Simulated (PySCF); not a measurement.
# HNC (hydrogen isocyanide) at PBE/STO-3G

Aim: the vertical singlet–triplet gap of HNC (hydrogen isocyanide) at PBE/STO-3G, from 2 runs. The job is set up through a Python script.

Program for the calculation: PySCF 2.14.0.

18 further runs of the same task are left out: 7 that didn't finish, 11 set aside as unsound or not needed.

### 1 The molecule

The species is HNC (3 atoms), meant as a singlet with charge 0. As SMILES, `[C-]#[NH+]`. The coordinates come from a GFN2-xTB relaxation.

Bond lengths: C1–N2 1.158 Å, N2–H3 0.998 Å. Angles: C1–N2–H3 180.0°.

### 2 A single-point energy at PBE/STO-3G

run.py reads:

```python
from pyscf import gto, dft

mol = gto.M(
    atom='''
C   -0.621730   0.881050  -0.240870
N    0.030280  -0.042450   0.011770
H    0.591450  -0.838600   0.229100
''',
    charge=0,
    basis='sto-3g',
    verbose=3,
    max_memory=1860,
)

ks = dft.RKS(mol)
ks.xc = 'pbe'
ks.grids.level = 5
ks.conv_tol = 1e-10
ks.kernel()
if not ks.converged:
    ks = ks.newton().run(ks.mo_coeff, ks.mo_occ)

energy = ks.e_tot
print('E(%s) = %.9f' % ('PBE', energy))
```

Started as:

```sh
$ OMP_NUM_THREADS=1 python run.py
```

Output:

```text
converged SCF energy = -92.0488550270713
E(PBE) = -92.048855027
```

Wall time 1.4 s (1 thread of Arm Neoverse V1, shared host); peak memory 0.15 GiB.

### 3 The triplet at the same level

run.py reads:

```python
from pyscf import gto, dft

mol = gto.Mole()
mol.atom = '''
C   -0.621730   0.881050  -0.240870
N    0.030280  -0.042450   0.011770
H    0.591450  -0.838600   0.229100
'''
mol.basis = 'sto-3g'
mol.charge = 0
mol.spin = 2
mol.max_memory = 1860
mol.verbose = 4
mol.build()

myscf = dft.UKS(mol, xc='pbe')
myscf.conv_tol = 1e-10
myscf.grids.level = 5
myscf.kernel()
if not myscf.converged:
    myscf = myscf.newton().run(myscf.mo_coeff, myscf.mo_occ)

e_tot = myscf.e_tot
print('E = %.10f Eh' % e_tot)
```

Started as:

```sh
$ OMP_NUM_THREADS=1 python run.py
```

Output:

```text
PySCF version 2.14.0

[INPUT] num. atoms = 3
[INPUT] num. electrons = 14
[INPUT] charge = 0
[INPUT] spin (= nelec alpha-beta = 2S) = 2
[INPUT] symmetry False subgroup None
[INPUT] Mole.unit = angstrom
[INPUT] Symbol           X                Y                Z      unit          X                Y                Z       unit  Magmom
[INPUT]  1 C     -0.621730000000   0.881050000000  -0.240870000000 AA   -1.174899423426   1.664943202048  -0.455178331624 Bohr   0.0
[INPUT]  2 N      0.030280000000  -0.042450000000   0.011770000000 AA    0.057220907052  -0.080218873988   0.022242076486 Bohr   0.0
[INPUT]  3 H      0.591450000000  -0.838600000000   0.229100000000 AA    1.117678516374  -1.584724328060   0.432936255138 Bohr   0.0

nuclear repulsion = 24.3710962305918
number of shells = 7
number of NR pGTOs = 33
number of NR cGTOs = 11
basis = sto-3g
ecp = {}

******** <class 'pyscf.dft.uks.UKS'> ********
method = UKS
initial guess = minao
damping factor = 0
level_shift factor = 0
DIIS = <class 'pyscf.scf.diis.CDIIS'>
diis_start_cycle = 1
diis_space = 8
diis_damp = 0
SCF conv_tol = 1e-10
SCF conv_tol_grad = None
SCF max_cycles = 50
direct_scf = True
direct_scf_tol = 1e-13
number electrons alpha = 8  beta = 6
XC library pyscf.dft.libxc version 7.0.0
    S. Lehtola, C. Steigemann, M. J.T. Oliveira, and M. A.L. Marques.,  SoftwareX 7, 1–5 (2018)
XC functionals = pbe
    J. P. Perdew, K. Burke, and M. Ernzerhof.,  Phys. Rev. Lett. 77, 3865 (1996)
    J. P. Perdew, K. Burke, and M. Ernzerhof.,  Phys. Rev. Lett. 78, 1396 (1997)
    J. P. Perdew, K. Burke, and M. Ernzerhof.,  Phys. Rev. Lett. 77, 3865 (1996)
    J. P. Perdew, K. Burke, and M. Ernzerhof.,  Phys. Rev. Lett. 78, 1396 (1997)
radial grids:
    Treutler-Ahlrichs [JCP 102, 346 (1995); DOI:10.1063/1.469408] (M4) radial grids

becke partition: Becke, JCP 88, 2547 (1988); DOI:10.1063/1.454033
pruning grids: <function nwchem_prune>
grids dens level: 5
symmetrized grids: False
atomic radii adjust function: <function treutler_atomic_radii_adjust>
small_rho_cutoff = 0
Set gradient conv threshold to 1e-05
tot grids = 108632
init E= -92.3100317731524

[... the frontier-level lines of each cycle are left out ...]



cycle= 1 E= -91.7787116711866  delta_E= 0.531  |g|= 0.208  |ddm|= 2.12


cycle= 2 E= -91.4414361636622  delta_E= 0.337  |g|= 0.656  |ddm|= 1.57


cycle= 3 E= -91.793548350735  delta_E= -0.352  |g|= 0.137  |ddm|= 1.54


cycle= 4 E= -91.8044368826496  delta_E= -0.0109  |g|= 0.0563  |ddm|= 0.115


cycle= 5 E= -91.8065322707253  delta_E= -0.0021  |g|= 0.00161  |ddm|= 0.0871


cycle= 6 E= -91.8065367502706  delta_E= -4.48e-06  |g|= 0.000585  |ddm|= 0.00432


cycle= 7 E= -91.8065376780369  delta_E= -9.28e-07  |g|= 0.000109  |ddm|= 0.00256


cycle= 8 E= -91.8065377044611  delta_E= -2.64e-08  |g|= 1.05e-05  |ddm|= 0.000474


cycle= 9 E= -91.806537704621  delta_E= -1.6e-10  |g|= 1.98e-06  |ddm|= 4.25e-05


cycle= 10 E= -91.8065377046273  delta_E= -6.31e-12  |g|= 2.92e-07  |ddm|= 1.21e-05


Extra cycle  E= -91.8065377046273  delta_E=    0  |g|= 3.99e-07  |ddm|= 5.59e-06
converged SCF energy = -91.8065377046273  <S^2> = 2.0119416  2S+1 = 3.0079505
E = -91.8065377046 Eh
```

Run time: 2.1 s. Hardware: 1 thread of Arm Neoverse V1, shared host; peak memory 0.16 GiB.

### 4 Outcome

Level: PBE/STO-3G.

| quantity | value |
| --- | --- |
| singlet: total energy | -92.04886 Eh |
| singlet: dipole moment | 2.71 D |
| singlet: HOMO energy | -4.51 eV |
| singlet: LUMO energy | 2.83 eV |
| singlet: HOMO–LUMO gap | 7.34 eV |
| triplet: total energy | -91.80654 Eh |
| triplet: dipole moment | 0.82 D |
| triplet: ⟨S²⟩ | 2.012 |
| vertical energy of the triplet above the singlet | 6.594 eV |

At this shape the triplet lies 6.59 eV (636 kJ/mol) above the singlet. In a minimal basis such a difference can be off by several eV, whatever the method. Mulliken charges (singlet) run from -0.31 on N2 to +0.27 on H3; they depend strongly on the basis.
